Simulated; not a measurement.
**AlB (triplet): PBE0, B3LYP, r2SCAN0 over a scan of the distance B1–Al2, cc-pVDZ**

Aim: run AlB (triplet) with these functionals over a scan of the distance B1–Al2, and hold them against the top wave-function level at the same points.

Method: cc-pVDZ, all electrons in the functionals; program: unnamed code, Gaussian basis.

The runs, in order: PBE0, B3LYP, r2SCAN0, at 1.641 Å; 1.860 Å; 2.023 Å; 2.276 Å; 2.517 Å; 2.828 Å; 3.196 Å; 3.782 Å; 4.342 Å; 5.406 Å; 6.908 Å.

13 further runs of the same task are left out: 1 for a known fault of the program, 1 for a mislabelled method, 9 that didn't finish, 2 set aside as unsound or not needed.

**1. The system**

The geometry derives from a PBE0/def2-TZVP stationary point (not a proven minimum). One bond is set to the value named and the two fragments are kept rigid.

2 atoms, charge 0, spin multiplicity 3.

Atoms are counted from 1 here; the program's logs count them from 0.

Bond lengths: B1–Al2 2.023 Å.

No dispersion term is added. B3LYP takes the VWN-RPA correlation.

The geometry shown and the zero of energy belong to the point 2.023 Å. The yardstick, FCI, and other wave-function levels (R restricted, U unrestricted, valence and pair active spaces) come from earlier runs.

**2. PBE0, 1.641 Å**

Input file in.yaml:

```yaml
crystal:
  periodic: [false, false, false]
  atoms:
    - {symbol: B, position_ang: [0.000000, 0.000000, 0.000000]}
    - {symbol: Al, position_ang: [0.000000, 0.000000, 1.641000]}
basis:
  gaussian: {orbitals: cc-pVDZ}
magnetization: {spin_polarized: true, initial_magnetization: 2}
hamiltonian: {xc: {name: PBE0}}
output: {forces: true, orbitals: {seedname: orbitals}}
```

On the command line:

```console
dft run in.yaml --threads 1 --pin off --events-out ev --progress --plain --max-ram 2393MiB
```

Output, cut to the lines that bear on the results:

```text
Functional definition: PBE0
  name "PBE0"
  cite "Adamo & Barone, J. Chem. Phys. 110, 6158 (1999) doi:10.1063/1.478522"
  cite "Perdew, Burke & Ernzerhof, Phys. Rev. Lett. 77, 3865 (1996) doi:10.1103/PhysRevLett.77.3865"
  parent pbe
[...]
315 factors; integrals over basis functions are off by at most 1.0e-3 eV
[...]
mean field -7262.18416762 eV, -266.8803456747 hartree, gradient 1.9e-5 eV, S^2 2.408577; 5 other end points of the search recorded, 0 dependent functions left out
[...]
reference -7262.18418839 eV, -266.8803464382 hartree; 10, 8 occupied and 22, 24 virtual orbitals, 315 factors
Total energy: -7262.18418839 eV, -266.8803464382 hartree
Atom 0 at     0.000000     0.000000     0.000000 Å, force     0.000000     0.000000   -10.467693 eV/Å
Atom 1 at     0.000000     0.000000     1.641000 Å, force     0.000000     0.000000    10.467693 eV/Å
Dipole moment:     0.000000    -0.000000     0.253659 e Å
```

Run time: 2.5 s. Hardware: 1 thread of Arm Neoverse N1, shared host.

From the report: ⟨S²⟩ of the determinant 2.409 (pure triplet: 2.00).

**3. PBE0, 1.860 Å**

Input file in.yaml:

```yaml
crystal:
  periodic: [false, false, false]
  atoms:
    - {symbol: B, position_ang: [0.000000, 0.000000, 0.000000]}
    - {symbol: Al, position_ang: [0.000000, 0.000000, 1.860000]}
basis:
  gaussian: {orbitals: cc-pVDZ}
magnetization: {spin_polarized: true, initial_magnetization: 2}
hamiltonian: {xc: {name: PBE0}}
output: {orbitals: {seedname: orbitals}}
```

Launched as before.

Output, cut to the lines that bear on the results:

```text
Functional definition: PBE0
  name "PBE0"
  cite "Adamo & Barone, J. Chem. Phys. 110, 6158 (1999) doi:10.1063/1.478522"
  cite "Perdew, Burke & Ernzerhof, Phys. Rev. Lett. 77, 3865 (1996) doi:10.1103/PhysRevLett.77.3865"
  parent pbe
[...]
315 factors; integrals over basis functions are off by at most 1.0e-3 eV
[...]
mean field -7263.53196390 eV, -266.9298762747 hartree, gradient 2.4e-5 eV, S^2 2.312836; 5 other end points of the search recorded, 0 dependent functions left out
reference -7263.53198503 eV, -266.9298770511 hartree; 10, 8 occupied and 22, 24 virtual orbitals, 315 factors
Total energy: -7263.53198503 eV, -266.9298770511 hartree
```

Wall time 2.5 s (1 thread of Arm Neoverse N1, shared host).

From the report: ⟨S²⟩ of the determinant 2.313 (pure triplet: 2.00).

**4. PBE0, 2.023 Å**

Edit in.yaml of step 3 so:

```diff
@@ -4,3 +4,3 @@
     - {symbol: B, position_ang: [0.000000, 0.000000, 0.000000]}
-    - {symbol: Al, position_ang: [0.000000, 0.000000, 1.860000]}
+    - {symbol: Al, position_ang: [0.000000, 0.000000, 2.023407]}
 basis:
```

The command is unchanged.

Output, cut to the lines that bear on the results:

```text
Functional definition: PBE0
  name "PBE0"
  cite "Adamo & Barone, J. Chem. Phys. 110, 6158 (1999) doi:10.1063/1.478522"
  cite "Perdew, Burke & Ernzerhof, Phys. Rev. Lett. 77, 3865 (1996) doi:10.1103/PhysRevLett.77.3865"
  parent pbe
[...]
315 factors; integrals over basis functions are off by at most 8.9e-4 eV
[...]
mean field -7263.75321795 eV, -266.9380072108 hartree, gradient 2.7e-6 eV, S^2 2.210102; 3 other end points of the search recorded, 0 dependent functions left out
reference -7263.75323940 eV, -266.9380079991 hartree; 10, 8 occupied and 22, 24 virtual orbitals, 315 factors
Total energy: -7263.75323940 eV, -266.9380079991 hartree
```

It took 2.1 s on 1 thread of Arm Neoverse N1, shared host.

From the report: ⟨S²⟩ of the determinant 2.210 (pure triplet: 2.00).

**5. PBE0, 2.276 Å**

Input file in.yaml:

```yaml
crystal:
  periodic: [false, false, false]
  atoms:
    - {symbol: B, position_ang: [0.000000, 0.000000, 0.000000]}
    - {symbol: Al, position_ang: [0.000000, 0.000000, 2.276000]}
basis:
  gaussian: {orbitals: cc-pVDZ}
magnetization: {spin_polarized: true, initial_magnetization: 2}
hamiltonian: {xc: {name: PBE0}}
output: {forces: true, orbitals: {seedname: orbitals}}
```

Launched as before.

Output, cut to the lines that bear on the results:

```text
Functional definition: PBE0
  name "PBE0"
  cite "Adamo & Barone, J. Chem. Phys. 110, 6158 (1999) doi:10.1063/1.478522"
  cite "Perdew, Burke & Ernzerhof, Phys. Rev. Lett. 77, 3865 (1996) doi:10.1103/PhysRevLett.77.3865"
  parent pbe
[...]
315 factors; integrals over basis functions are off by at most 7.3e-4 eV
[...]
mean field -7263.69162705 eV, -266.9357437872 hartree, gradient 2.3e-8 eV, S^2 2.005903; 6 other end points of the search recorded, 0 dependent functions left out
[...]
reference -7263.69164881 eV, -266.9357445867 hartree; 10, 8 occupied and 22, 24 virtual orbitals, 315 factors
Total energy: -7263.69164881 eV, -266.9357445867 hartree
Atom 0 at     0.000000     0.000000     0.000000 Å, force    -0.000000     0.000000     0.214292 eV/Å
Atom 1 at     0.000000     0.000000     2.276000 Å, force     0.000000     0.000000    -0.214292 eV/Å
Dipole moment:    -0.000000     0.000000     0.245086 e Å
```

Wall time 7 s (1 thread of Arm Neoverse N1, shared host).

From the report: ⟨S²⟩ of the determinant 2.006 (pure triplet: 2.00).

From 2.023 Å: +5.9 kJ/mol.

**6. PBE0, 2.517 Å**

Input file in.yaml:

```yaml
crystal:
  periodic: [false, false, false]
  atoms:
    - {symbol: B, position_ang: [0.000000, 0.000000, 0.000000]}
    - {symbol: Al, position_ang: [0.000000, 0.000000, 2.517000]}
basis:
  gaussian: {orbitals: cc-pVDZ}
magnetization: {spin_polarized: true, initial_magnetization: 2}
hamiltonian: {xc: {name: PBE0}}
output: {orbitals: {seedname: orbitals}}
```

Same command.

Output, cut to the lines that bear on the results:

```text
Functional definition: PBE0
  name "PBE0"
  cite "Adamo & Barone, J. Chem. Phys. 110, 6158 (1999) doi:10.1063/1.478522"
  cite "Perdew, Burke & Ernzerhof, Phys. Rev. Lett. 77, 3865 (1996) doi:10.1103/PhysRevLett.77.3865"
  parent pbe
[...]
315 factors; integrals over basis functions are off by at most 9.6e-4 eV
[...]
mean field -7263.51432406 eV, -266.9292280223 hartree, gradient 2.5e-6 eV, S^2 2.007164; 2 other end points of the search recorded, 0 dependent functions left out
reference -7263.51434636 eV, -266.9292288420 hartree; 10, 8 occupied and 22, 24 virtual orbitals, 315 factors
Total energy: -7263.51434636 eV, -266.9292288420 hartree
```

Wall time 1.8 s (1 thread of Arm Neoverse N1, shared host).

From the report: ⟨S²⟩ of the determinant 2.007 (pure triplet: 2.00).

From 2.023 Å: +23.0 kJ/mol.

**7. PBE0, 2.828 Å**

Edit in.yaml of step 6 so:

```diff
@@ -4,3 +4,3 @@
     - {symbol: B, position_ang: [0.000000, 0.000000, 0.000000]}
-    - {symbol: Al, position_ang: [0.000000, 0.000000, 2.517000]}
+    - {symbol: Al, position_ang: [0.000000, 0.000000, 2.828000]}
 basis:
```

The command is unchanged.

Output, cut to the lines that bear on the results:

```text
Functional definition: PBE0
  name "PBE0"
  cite "Adamo & Barone, J. Chem. Phys. 110, 6158 (1999) doi:10.1063/1.478522"
  cite "Perdew, Burke & Ernzerhof, Phys. Rev. Lett. 77, 3865 (1996) doi:10.1103/PhysRevLett.77.3865"
  parent pbe
[...]
315 factors; integrals over basis functions are off by at most 1.1e-3 eV
[...]
mean field -7263.11601178 eV, -266.9145903159 hartree, gradient 1.7e-6 eV, S^2 2.008250; 6 other end points of the search recorded, 0 dependent functions left out
reference -7263.11603482 eV, -266.9145911626 hartree; 10, 8 occupied and 22, 24 virtual orbitals, 315 factors
Total energy: -7263.11603482 eV, -266.9145911626 hartree
```

Wall time 2.1 s (1 thread of Arm Neoverse N1, shared host).

From the report: ⟨S²⟩ of the determinant 2.008 (pure triplet: 2.00).

From 2.023 Å: +61.5 kJ/mol.

**8. PBE0, 3.196 Å**

Edit in.yaml of step 7 so:

```diff
@@ -4,3 +4,3 @@
     - {symbol: B, position_ang: [0.000000, 0.000000, 0.000000]}
-    - {symbol: Al, position_ang: [0.000000, 0.000000, 2.828000]}
+    - {symbol: Al, position_ang: [0.000000, 0.000000, 3.196000]}
 basis:
```

Same command.

Output, cut to the lines that bear on the results:

```text
Functional definition: PBE0
  name "PBE0"
  cite "Adamo & Barone, J. Chem. Phys. 110, 6158 (1999) doi:10.1063/1.478522"
  cite "Perdew, Burke & Ernzerhof, Phys. Rev. Lett. 77, 3865 (1996) doi:10.1103/PhysRevLett.77.3865"
  parent pbe
[...]
315 factors; integrals over basis functions are off by at most 7.1e-4 eV
[...]
mean field -7262.63169276 eV, -266.8967919205 hartree, gradient 7.5e-6 eV, S^2 2.008452; 6 other end points of the search recorded, 0 dependent functions left out
reference -7262.63171664 eV, -266.8967927981 hartree; 10, 8 occupied and 22, 24 virtual orbitals, 315 factors
Total energy: -7262.63171664 eV, -266.8967927981 hartree
```

Wall time 2.5 s (1 thread of Arm Neoverse N1, shared host).

From the report: ⟨S²⟩ of the determinant 2.008 (pure triplet: 2.00).

From 2.023 Å: +108.2 kJ/mol.

**9. PBE0, 3.782 Å**

Edit in.yaml of step 8 so:

```diff
@@ -4,3 +4,3 @@
     - {symbol: B, position_ang: [0.000000, 0.000000, 0.000000]}
-    - {symbol: Al, position_ang: [0.000000, 0.000000, 3.196000]}
+    - {symbol: Al, position_ang: [0.000000, 0.000000, 3.782000]}
 basis:
```

Same command.

Output, cut to the lines that bear on the results:

```text
Functional definition: PBE0
  name "PBE0"
  cite "Adamo & Barone, J. Chem. Phys. 110, 6158 (1999) doi:10.1063/1.478522"
  cite "Perdew, Burke & Ernzerhof, Phys. Rev. Lett. 77, 3865 (1996) doi:10.1103/PhysRevLett.77.3865"
  parent pbe
[...]
315 factors; integrals over basis functions are off by at most 4.3e-4 eV
[...]
mean field -7262.08505549 eV, -266.8767033712 hartree, gradient 5.6e-6 eV, S^2 2.010363; 4 other end points of the search recorded, 0 dependent functions left out
reference -7262.08508065 eV, -266.8767042959 hartree; 10, 8 occupied and 22, 24 virtual orbitals, 315 factors
Total energy: -7262.08508065 eV, -266.8767042959 hartree
```

Wall time 2.9 s (1 thread of Arm Neoverse N1, shared host).

From the report: ⟨S²⟩ of the determinant 2.010 (pure triplet: 2.00).

From 2.023 Å: +161.0 kJ/mol.

**10. PBE0, 4.342 Å**

Edit in.yaml of step 9 so:

```diff
@@ -4,3 +4,3 @@
     - {symbol: B, position_ang: [0.000000, 0.000000, 0.000000]}
-    - {symbol: Al, position_ang: [0.000000, 0.000000, 3.782000]}
+    - {symbol: Al, position_ang: [0.000000, 0.000000, 4.342000]}
 basis:
```

Launched as before.

Output, cut to the lines that bear on the results:

```text
Functional definition: PBE0
  name "PBE0"
  cite "Adamo & Barone, J. Chem. Phys. 110, 6158 (1999) doi:10.1063/1.478522"
  cite "Perdew, Burke & Ernzerhof, Phys. Rev. Lett. 77, 3865 (1996) doi:10.1103/PhysRevLett.77.3865"
  parent pbe
[...]
315 factors; integrals over basis functions are off by at most 3.3e-4 eV
[...]
mean field -7261.86924403 eV, -266.8687724464 hartree, gradient 3.7e-6 eV, S^2 2.008816; 3 other end points of the search recorded, 0 dependent functions left out
reference -7261.86927083 eV, -266.8687734314 hartree; 10, 8 occupied and 22, 24 virtual orbitals, 315 factors
Total energy: -7261.86927083 eV, -266.8687734314 hartree
```

It took 2.4 s on 1 thread of Arm Neoverse N1, shared host.

From the report: ⟨S²⟩ of the determinant 2.009 (pure triplet: 2.00).

From 2.023 Å: +181.8 kJ/mol.

**11. PBE0, 5.406 Å**

Edit in.yaml of step 10 so:

```diff
@@ -4,3 +4,3 @@
     - {symbol: B, position_ang: [0.000000, 0.000000, 0.000000]}
-    - {symbol: Al, position_ang: [0.000000, 0.000000, 4.342000]}
+    - {symbol: Al, position_ang: [0.000000, 0.000000, 5.406000]}
 basis:
```

The command is unchanged.

Output, cut to the lines that bear on the results:

```text
Functional definition: PBE0
  name "PBE0"
  cite "Adamo & Barone, J. Chem. Phys. 110, 6158 (1999) doi:10.1063/1.478522"
  cite "Perdew, Burke & Ernzerhof, Phys. Rev. Lett. 77, 3865 (1996) doi:10.1103/PhysRevLett.77.3865"
  parent pbe
[...]
315 factors; integrals over basis functions are off by at most 3.5e-4 eV
[...]
mean field -7261.72751615 eV, -266.8635640427 hartree, gradient 2.5e-6 eV, S^2 2.008702; 7 other end points of the search recorded, 0 dependent functions left out
reference -7261.72754427 eV, -266.8635650763 hartree; 10, 8 occupied and 22, 24 virtual orbitals, 315 factors
Total energy: -7261.72754427 eV, -266.8635650763 hartree
```

Wall time 6.5 s (1 thread of Arm Neoverse N1, shared host).

From the report: ⟨S²⟩ of the determinant 2.009 (pure triplet: 2.00).

From 2.023 Å: +195.4 kJ/mol.

**12. PBE0, 6.908 Å**

Edit in.yaml of step 11 so:

```diff
@@ -4,3 +4,3 @@
     - {symbol: B, position_ang: [0.000000, 0.000000, 0.000000]}
-    - {symbol: Al, position_ang: [0.000000, 0.000000, 5.406000]}
+    - {symbol: Al, position_ang: [0.000000, 0.000000, 6.908000]}
 basis:
```

The command is unchanged.

Output, cut to the lines that bear on the results:

```text
Functional definition: PBE0
  name "PBE0"
  cite "Adamo & Barone, J. Chem. Phys. 110, 6158 (1999) doi:10.1063/1.478522"
  cite "Perdew, Burke & Ernzerhof, Phys. Rev. Lett. 77, 3865 (1996) doi:10.1103/PhysRevLett.77.3865"
  parent pbe
[...]
315 factors; integrals over basis functions are off by at most 1.6e-4 eV
[...]
mean field -7261.69343196 eV, -266.8623114719 hartree, gradient 3.9e-6 eV, S^2 2.009016; 3 other end points of the search recorded, 0 dependent functions left out
reference -7261.69346218 eV, -266.8623125823 hartree; 10, 8 occupied and 22, 24 virtual orbitals, 315 factors
Total energy: -7261.69346218 eV, -266.8623125823 hartree
```

Wall time 2.8 s (1 thread of Arm Neoverse N1, shared host).

From the report: ⟨S²⟩ of the determinant 2.009 (pure triplet: 2.00).

From 2.023 Å: +198.7 kJ/mol.

Orbitals, density, ELF and potential are computed afterwards from the orbital file.

Frontier orbitals at PBE0/cc-pVDZ (alpha spin), with the share of their density that lies nearest to each atom:

```csv
orbital,energy (eV),lies on
HOMO,-3.90,Al2 99 %
LUMO,-2.29,B1 100 %
```

ELF in a plane through or near 2 of the atoms.

Values, 10 rows by 14 columns:
```
0.00 0.00 0.00 0.00 0.00 0.00 0.00 0.00 0.00 0.02 0.02 0.01 0.02 0.01
0.00 0.00 0.02 0.05 0.01 0.00 0.00 0.00 0.10 0.37 0.26 0.22 0.38 0.17
0.00 0.01 0.14 0.27 0.09 0.00 0.00 0.01 0.43 0.81 0.66 0.60 0.81 0.57
0.00 0.06 0.49 0.65 0.37 0.02 0.00 0.05 0.82 0.98 0.73 0.51 0.98 0.90
0.00 0.15 0.68 0.14 0.59 0.06 0.00 0.12 0.93 0.99 0.15 0.30 0.99 0.97
0.00 0.17 0.68 0.94 0.62 0.07 0.00 0.14 0.94 1.00 0.27 0.58 0.99 0.97
0.00 0.11 0.62 0.43 0.51 0.04 0.00 0.09 0.90 0.99 0.36 0.15 0.99 0.95
0.00 0.03 0.30 0.49 0.22 0.01 0.00 0.02 0.67 0.93 0.82 0.73 0.94 0.79
0.00 0.00 0.08 0.18 0.05 0.00 0.00 0.00 0.30 0.69 0.54 0.47 0.69 0.43
0.00 0.00 0.00 0.01 0.00 0.00 0.00 0.00 0.02 0.12 0.07 0.06 0.12 0.04
```
The map spans 12.1 Å across and 5.2 Å up, centred on the molecule. Atoms in the plane (x, y in Å): B1 (-3.5, 0.0), Al2 (3.5, 0.0).

On the surface of density 0.002 e/bohr³ the electrostatic potential runs from -0.74 V near B1 to 1.71 V near Al2.

The spin density lies nearest to B1 50 %; Al2 50 %.

(Part 1 of 3 ends here.)
